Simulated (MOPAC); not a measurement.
Input file for MOPAC: PM3 on C4H6 (SMILES C=CC=C), 2S+1 = 3, a spin state set in the input, which need not be the lowest.

```
PM3 1SCF PRECISE CHARGE=0 UHF MS=1 THREADS=1
C4H6

C      1.35753252 1     1.18526925 1     0.65188584 1
C      0.47205796 1     0.05182959 1     0.48099576 1
C     -0.47205796 1    -0.05182959 1    -0.48099576 1
C     -1.35753252 1    -1.18526925 1    -0.65188584 1
H      1.29829342 1     2.03568923 1    -0.01328067 1
H      2.09111519 1     1.20369145 1     1.44320246 1
H      0.58383353 1    -0.76955646 1     1.18327283 1
H     -0.58383353 1     0.76955646 1    -1.18327283 1
H     -2.09111519 1    -1.20369145 1    -1.44320246 1
H     -1.29829342 1    -2.03568923 1     0.01328067 1
```

It printed:

```
*******************************************************************************
 **                                                                           **
 **                              MOPAC v23.2.5                                **
 **                                                                           **
 *******************************************************************************
 ** MOPAC's Digital Object Identifier: https://doi.org/10.5281/zenodo.6511958 **
 **                                                                           **
 ** Please cite the open-source release paper for use of this MOPAC version:  **
 ** J. E. Moussa and J. J. P. Stewart (2026)                                  **
 ** MOPAC: An open-source semiempirical molecular orbital program             **
 ** J. Open Source Softw., 11(119), 8025, https://doi.org/10.21105/joss.08025 **
 *******************************************************************************

                              PM3 CALCULATION RESULTS

 *******************************************************************************
 *  PM3        - The PM3 Hamiltonian to be used
 *  UHF        - UNRESTRICTED HARTREE-FOCK CALCULATION
 *
 *
 *
 *                 CHARGE ON SYSTEM = 0
 *
 *
 *
 *  MS=        - IN MECI, MAGNETIC COMPONENT OF SPIN =  1.0
 *  PRECISE    - TIGHTER CRITERIA TO BE USED
 *  1SCF       - DO 1 SCF AND THEN STOP
 *  THREADS=1  - MULTI-THREADING NOT USED
 *  T=         - A TIME OF 172800.0 SECONDS REQUESTED
 *  DUMP=N     - RESTART FILE WRITTEN EVERY 7200.0 SECONDS REQUESTED
 *******************************************************************************
PM3 1SCF PRECISE CHARGE=0 UHF MS=1 THREADS=1
 C4H6

   ATOM   CHEMICAL          X               Y               Z
  NUMBER   SYMBOL      (ANGSTROMS)     (ANGSTROMS)     (ANGSTROMS)

     1       C          1.35753252  *   1.18526925  *   0.65188584  *
     2       C          0.47205796  *   0.05182959  *   0.48099576  *
     3       C         -0.47205796  *  -0.05182959  *  -0.48099576  *
     4       C         -1.35753252  *  -1.18526925  *  -0.65188584  *
     5       H          1.29829342  *   2.03568923  *  -0.01328067  *
     6       H          2.09111519  *   1.20369145  *   1.44320246  *
     7       H          0.58383353  *  -0.76955646  *   1.18327283  *
     8       H         -0.58383353  *   0.76955646  *  -1.18327283  *
     9       H         -2.09111519  *  -1.20369145  *  -1.44320246  *
    10       H         -1.29829342  *  -2.03568923  *   0.01328067  *



          CARTESIAN COORDINATES

    NO.       ATOM           X           Y           Z

     1         C          1.3575      1.1853      0.6519
     2         C          0.4721      0.0518      0.4810
     3         C         -0.4721     -0.0518     -0.4810
     4         C         -1.3575     -1.1853     -0.6519
     5         H          1.2983      2.0357     -0.0133
     6         H          2.0911      1.2037      1.4432
     7         H          0.5838     -0.7696      1.1833
     8         H         -0.5838      0.7696     -1.1833
     9         H         -2.0911     -1.2037     -1.4432
    10         H         -1.2983     -2.0357      0.0133

  H: (PM3): J. J. P. STEWART, J. COMP. CHEM. 10, 209 (1989).
  C: (PM3): J. J. P. STEWART, J. COMP. CHEM. 10, 209 (1989).

           Empirical Formula: C4 H6  =    10 atoms



      MOLECULAR POINT GROUP   :   C2h


          UHF CALCULATION, NO. OF ALPHA ELECTRONS =   12
                           NO. OF BETA  ELECTRONS =   10

 -------------------------------------------------------------------------------
 PM3 1SCF PRECISE CHARGE=0 UHF MS=1 THREADS=1
 C4H6



     1SCF WAS SPECIFIED, SO BFGS WAS NOT USED
     SCF FIELD WAS ACHIEVED


                              PM3 CALCULATION
                                                       MOPAC v23.2.5 Linux




          FINAL HEAT OF FORMATION =         63.61473 KCAL/MOL =     266.16405 KJ/MOL


          COSMO AREA              =        108.96 SQUARE ANGSTROMS
          COSMO VOLUME            =         92.09 CUBIC ANGSTROMS

          IONIZATION POTENTIAL    =          8.016992 EV
          ALPHA SOMO LUMO (EV)    =         -8.017  1.201
          BETA  SOMO LUMO (EV)    =        -10.972 -1.138
          NO. OF ALPHA ELECTRONS  =         12
          NO. OF BETA  ELECTRONS  =         10
          MOLECULAR WEIGHT        =         54.0914         POINT GROUP:  C2h

          MOLECULAR DIMENSIONS (Angstroms)

            Atom       Atom       Distance
            H     9    H     6     5.62298
            H    10    H     5     3.14930
            C     3    C     2     0.00000


          SCF CALCULATIONS        =          1





   ATOM   CHEMICAL          X               Y               Z
  NUMBER   SYMBOL      (ANGSTROMS)     (ANGSTROMS)     (ANGSTROMS)

     1       C          1.35753252  *   1.18526925  *   0.65188584  *
     2       C          0.47205796  *   0.05182959  *   0.48099576  *
     3       C         -0.47205796  *  -0.05182959  *  -0.48099576  *
     4       C         -1.35753252  *  -1.18526925  *  -0.65188584  *
     5       H          1.29829342  *   2.03568923  *  -0.01328067  *
     6       H          2.09111519  *   1.20369145  *   1.44320246  *
     7       H          0.58383353  *  -0.76955646  *   1.18327283  *
     8       H         -0.58383353  *   0.76955646  *  -1.18327283  *
     9       H         -2.09111519  *  -1.20369145  *  -1.44320246  *
    10       H         -1.29829342  *  -2.03568923  *   0.01328067  *

                             CARTESIAN COORDINATES

   1    C        1.357532520     1.185269250     0.651885840
   2    C        0.472057960     0.051829590     0.480995760
   3    C       -0.472057960    -0.051829590    -0.480995760
   4    C       -1.357532520    -1.185269250    -0.651885840
   5    H        1.298293420     2.035689230    -0.013280670
   6    H        2.091115190     1.203691450     1.443202460
   7    H        0.583833530    -0.769556460     1.183272830
   8    H       -0.583833530     0.769556460    -1.183272830
   9    H       -2.091115190    -1.203691450    -1.443202460
  10    H       -1.298293420    -2.035689230     0.013280670


           Empirical Formula: C4 H6  =    10 atoms



      MOLECULAR POINT GROUP   :   C2h


          ALPHA EIGENVALUES
 -35.90407 -29.22882 -23.00728 -19.58974 -16.31518 -16.00551 -13.81298 -13.46116
 -12.53756 -12.43284 -10.53694  -8.01699   1.20094   2.75619   3.29253   3.76542
   4.05995   4.15120   4.74228   4.74456   5.67294   5.86155


           BETA EIGENVALUES
 -35.29582 -27.93402 -22.08385 -19.36997 -15.96180 -15.72610 -13.41961 -13.18655
 -12.30009 -10.97246  -1.13760   1.45289   2.79897   3.47932   3.88012   3.93168
   4.42113   4.45191   5.17154   5.19087   5.98553   6.10312


              NET ATOMIC CHARGES AND DIPOLE CONTRIBUTIONS

  ATOM NO.   TYPE          CHARGE      No. of ELECS.   s-Pop       p-Pop
    1          C          -0.155680        4.1557     1.20983     2.94586
    2          C          -0.102911        4.1029     1.18125     2.92166
    3          C          -0.102911        4.1029     1.18125     2.92166
    4          C          -0.155680        4.1557     1.20983     2.94586
    5          H           0.081023        0.9190     0.91898
    6          H           0.084265        0.9157     0.91573
    7          H           0.093304        0.9067     0.90670
    8          H           0.093304        0.9067     0.90670
    9          H           0.084265        0.9157     0.91573
   10          H           0.081023        0.9190     0.91898
 DIPOLE           X         Y         Z       TOTAL
 POINT-CHG.    -0.000    -0.000    -0.000     0.000
 HYBRID         0.000     0.000     0.000     0.000
 SUM           -0.000    -0.000    -0.000     0.000


          ATOMIC ORBITAL ELECTRON POPULATIONS

     Atom    s        px        py        pz
    1  C   1.20983   0.97932   0.96378   1.00276
    2  C   1.18125   0.96377   0.97715   0.98074
    3  C   1.18125   0.96377   0.97715   0.98074
    4  C   1.20983   0.97932   0.96378   1.00276
    5  H   0.91898
    6  H   0.91573
    7  H   0.90670
    8  H   0.90670
    9  H   0.91573
   10  H   0.91898


                    (SZ)    =    1.000000
                    (S**2)  =    2.028231


          ATOMIC ORBITAL SPIN POPULATIONS

    Atom   Total    s     px     py     pz
         Atomic
    1  C  1.1014  0.065  0.437  0.216  0.384
    2  C  0.0535 -0.005  0.030 -0.007  0.036
    3  C  0.0535 -0.005  0.030 -0.007  0.036
    4  C  1.1014  0.065  0.437  0.216  0.384
    5  H -0.0730 -0.073
    6  H -0.0745 -0.074
    7  H -0.0074 -0.007
    8  H -0.0074 -0.007
    9  H -0.0745 -0.074
   10  H -0.0730 -0.073

 **********************
 *                    *
 * JOB ENDED NORMALLY *
 *                    *
 **********************




 == MOPAC DONE ==
```

The run finished.

Cost: around 0.020 core-seconds (rough).
